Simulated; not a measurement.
# Chalcopyrite CuGaS2

These are PBEsol+SOC (PAW) values and carry that method's errors.

Numerical settings: plane-wave cutoff 520 eV, 10×10×10 k mesh, Fermi–Dirac smearing 0.01 eV, PAW data made under PBE.

Cell (measured lattice):

CuGaS$_{2}$ is modelled in the tetragonal space group I-42d (No. 122), the chalcopyrite structure, Pearson symbol tI16. Lattice parameters: a = 5.351 Å, b = 5.351 Å, c = 10.478 Å, α = 90.00°, β = 90.00°, γ = 90.00°. Ga on 4b is coordinated by 4 S at 2.313 Å (tetrahedral). Cu on 4a has 4 S at 2.290 Å (tetrahedral). S on 8d is surrounded by 2 Cu at 2.290 Å and 2 Ga at 2.313 Å (tetrahedral). (Neighbours: up to the widest gap in distance over summed covalent radii, below 1.35, at either atom; cation-cation and far metal-metal contacts left out.)
(The calculation used a cell of 8 atoms; values per cell refer to that cell.)

- band gap: 0.66 eV (direct)

Measured, for comparison: band gap 2.5 eV (temperature not stated, no zero-point or thermal correction, direct or pseudo-direct at Γ; as tabulated in Ghosh et al. (2024), arXiv:2401.16805). Computed (rounded) less measured: band gap -1.84 eV.

Note: cell and atoms aren't relaxed at this level (pressure -2.2 GPa).

Computed values are for the static lattice.

Computing time: around 26 core-minutes (rough).

The program is a first-principles code.
